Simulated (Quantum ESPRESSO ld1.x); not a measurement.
# S⁴⁺ in [Ne] 3s2: an all-electron calculation

Aim: the levels, the sizes of the orbitals and the parts of the energy of the sulfur ion S4+.

Method: scalar-relativistic Kohn-Sham, LDA (Slater exchange, VWN5 correlation), spin-polarised, spherical densities, point nucleus. Code: Quantum ESPRESSO ld1.x 7.5.

### Step 1. Starting point

* element: sulfur (Z = 16)
* charge: +4
* electrons: 12
* configuration: [Ne] 3s2

The outer shells:

S⁴⁺
```
[Ne] core
3s [↑↓]
```

### Step 2. Self-consistent calculation

Input file ld1.in:

```fortran
 &input
    atom='S',
    iswitch=1,
    rel=1,
    lsd=1,
    dft='SLA-VWN',
    config='[Ne] 3s2',
    verbosity='high',
    prefix='ld1',
    max_out_wfc=37,
    file_charge='ld1.rho',
 /
```

**Question.** What will this run give?

The runs gave:

```
                        quantity                   value
                    total energy       -393.5975 hartree
exchange-correlation share of it                  5.75 %
                            −T/E                  1.0033
          highest occupied level          3s, -66.062 eV
    most extended occupied level  3s up, <r> = 1.46 bohr
 radius at density 0.001 e/bohr³               2.80 bohr
    maxima of the radial density                       2
         ionisation energy, NIST        72.595 (exp.) eV
```

The radial density shows 2 maxima for 3 occupied principal shells; where shells overlap, one shows as a shoulder or not at all. Relativity lifts −T/E to 1.003. The top level binds by 66.062 eV, 91 % of the NIST ionisation energy of 72.595 eV. 

**Sources of the measured values.**

From NIST: ionisation energy of S⁴⁺ 72.5945 eV.

Timing: the calculation behind this needed 0.59 s (wall time) on one thread (processor not recorded).
